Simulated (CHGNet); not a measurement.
Anti-La2O3-type Mg3Sb2

These are the machine-learned potential CHGNet 0.3.0 (trained on PBE and PBE+U data) values and carry that method's errors.

Cell (relaxed at this level):

```cif
data_Mg3Sb2
_chemical_formula_sum 'Mg3 Sb2'
_space_group_name_H-M_alt 'P 1'
_space_group_IT_number 1
_cell_length_a 4.61145
_cell_length_b 4.61145
_cell_length_c 7.33768
_cell_angle_alpha 90.000
_cell_angle_beta 90.000
_cell_angle_gamma 120.000
loop_
_space_group_symop_operation_xyz
  'x, y, z'
loop_
_atom_site_label
_atom_site_type_symbol
_atom_site_fract_x
_atom_site_fract_y
_atom_site_fract_z
_atom_site_occupancy
Mg1 Mg 0.00000 0.00000 0.00000 1
Mg2 Mg 0.33333 0.66667 0.63665 1
Mg3 Mg 0.66667 0.33333 0.36335 1
Sb1 Sb 0.33333 0.66667 0.23585 1
Sb2 Sb 0.66667 0.33333 0.76415 1
```

lattice constant a: 4.611 Å
c axis length: 7.338 Å

Measured, for comparison: lattice constant a 4.562 Å, lattice parameter c 7.229 Å (299 K, no zero-point or thermal correction; as tabulated in arXiv:1807.00599). Computed (rounded) less measured: lattice constant a +1.1 %, lattice parameter c +1.5 %.

A machine-learned potential is trained on density-functional data: it inherits that level's misses and adds fitting errors of its own.

Note: the model gives imaginary modes for this phase (in the spectrum interpolated from a supercell); the model's elastic tensor is not positive definite here.
